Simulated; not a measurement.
**Question.** PbO in space group P4/nmm (No. 129; Pb on 2c, O on 2a) is relaxed with PBE in a plane-wave PAW code. What lattice parameters of the conventional cell result?

**Answer.** a = 4.056 Å, c = 5.598 Å.

**Question.** Give the free coordinates with the occupied sites.

**Answer.** In one choice of origin and axes:

```json
[
 {"atom": "Pb", "site": "2c", "symmetry": "4mm", "x": "0.5000", "y": "0.0000", "z": "0.2127"},
 {"atom": "O", "site": "2a", "symmetry": "-4m2", "x": "0.0000", "y": "0.0000", "z": "0.0000"}
]
```

**Question.** Is it a metal or does it have a gap at this level?

**Answer.** A gap of 1.80 eV, indirect.

Measured, for comparison: gap (eV) 2.03 [optical gap; temperature not stated; as given in Jiangang He, Cesare Franchini, Journal of Physics Condensed Matter (2017), arXiv:1706.08159] against 1.80 (no spin–orbit coupling); a (Å) 3.975 [room temperature; as given in P. Canepa, P. Ugliengo, M. Alfredsson, The Journal of Physical Chemistry C (2012), arXiv:1204.2842] against 4.056; c (Å) 5.023 [room temperature; as given in P. Canepa, P. Ugliengo, M. Alfredsson, The Journal of Physical Chemistry C (2012), arXiv:1204.2842] against 5.598. The calculation is for a static lattice.

The cell was relaxed with PBE under the symmetry of its start. The volume lies over 15 % above that of the usual cell of this phase: another minimum, or an error of the functional. A crystal of weakly bound layers computed without a dispersion correction: the cell and the soft elastic constants depend strongly on that. Scalar-relativistic: spin–orbit coupling is off unless named, which matters more the heavier the elements.

Potentials: the later of the program's two PAW sets.
